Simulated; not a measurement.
We consider zinc-blende CuCl, described by r²SCAN (PAW).

Run with plane-wave cutoff 600 eV, 12×12×12 k mesh, finite displacements, no spin polarisation, scalar-relativistic PAW data made under PBE.

Cell (relaxed at this level):

```yaml
crystal:
  lattice:
    - [0.00000, 2.67861, 2.67861]
    - [2.67861, 0.00000, 2.67861]
    - [2.67861, 2.67861, 0.00000]
  atoms:
    - { symbol: Cu, position: [0.00000, 0.00000, 0.00000] }
    - { symbol: Cl, position: [0.75000, 0.75000, 0.75000] }
```

Give the computed Born effective charge (magnitude), zone-centre LO phonon frequency, electronic dielectric constant ε∞, dielectric constant ε0 (ions relaxed) and zone-centre TO phonon frequency.


Born effective charge (magnitude): 1.03 e
zone-centre LO phonon frequency: 194 cm⁻¹
electronic dielectric constant ε∞: 4.49
dielectric constant ε0 (ions relaxed): 6.95
zone-centre TO phonon frequency: 156 cm⁻¹

Measured, for comparison: high-frequency dielectric constant 3.61 (room temperature, copied from a table, unchecked, long-wavelength limit of the electronic terms of a dispersion formula fitted to measured refractive indices over 0.43-2.5 um; lattice terms left out; as tabulated in Feldman and Horowitz (1969), doi:10.1364/josa.59.001406). Computed (rounded) less measured: high-frequency dielectric constant not scored (unchecked).

Computing time: around 13 core-minutes (rough).
